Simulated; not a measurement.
**Data sheet: FeClO (DFT)**

FeClO:
```yaml
crystal:
  lattice:
    - [3.28402, 0.00000, 0.00000]
    - [0.00000, 3.75844, 0.00000]
    - [0.00000, 0.00000, 8.00138]
  atoms:
    - { symbol: Fe, position: [0.50000, 0.00000, 0.11692] }
    - { symbol: Fe, position: [0.00000, 0.50000, 0.88308] }
    - { symbol: Cl, position: [0.00000, 0.00000, 0.32996] }
    - { symbol: Cl, position: [0.50000, 0.50000, 0.67004] }
    - { symbol: O, position: [0.00000, 0.00000, 0.95378] }
    - { symbol: O, position: [0.50000, 0.50000, 0.04622] }
```
The run is spin-polarised; directions of the main spins, atom by atom: ↓ ↑ 0 0 0 0 (0 marks atoms without a large moment of their own; the two Cl carry induced moments of about 0.3 μB, opposite to each other).

Space group Pmmn (No. 59); conventional cell a = 3.2840 Å, b = 3.7584 Å, c = 8.0014 Å, α = β = γ = 90.00°.

Method: DFT-r²SCAN+D4 with PAW potentials. Geometry: relaxed at this level of theory. Other levels are named where they apply.

### Cell and energy

```yaml
volume_per_atom: 16.46 Å³
density: 3.61 g/cm³
Formation energy from the elements (no fitted shifts): -1.35 eV/atom
```

### Electronic structure

```yaml
band_gap: 0.67 eV (indirect)
valence_band_maximum: at S (k = 0.500, 0.500, 0.000 in fractions of the reciprocal vectors)
conduction_band_minimum: at Y (k = 0.000, 0.500, 0.000 in fractions of the reciprocal vectors)
smallest_direct_gap_on_the_standard_path: 1.01 eV
hole_effective_mass: 0.98, 3.6, 4.1 mₑ (principal values)
```

### Magnetism

```yaml
magnetic_order: antiferromagnetic
net_moment: 0.00 μB per atom
```

Measured values beside these (the calculation is for a static lattice, so differences also hold thermal and zero-point effects unless the basis says static lattice):

```tsv
quantity	measured	r²SCAN+D4	basis and source
ΔH_f (eV/atom)	-1.41	-1.35	room temperature; 298 K; as given in Amanda Wang, Ryan Kingsbury, Matthew McDermott et al., Scientific Reports (2021), doi:10.1038/s41598-021-94550-5
```

The first step of the workflow began from a Materials Project structure, measured or hypothetical; the Crystallography Open Database files this formula in space group No. 59, but the cells were not matched. Whether it is the stable phase at ambient conditions was not checked. The cell was relaxed with r²SCAN+D4 under the symmetry of its start, as lowered by the spin order; whether a distortion lowers the energy is not shown. Magnetic state: antiferromagnetic, chosen from 4 collinear starts compared on coarse meshes (ties went to the first, and starts can fall back to one state), not a proven ground state. Other orbital occupations within this spin state were not tried. No Hubbard U is applied. Point labels and valley counts follow the cell and symmetry of the run, lower than the named group. The references are the lowest solids computed at this level, not always the standard phases (solids in place of the gases).

Potentials: the later of the program's two PAW sets.
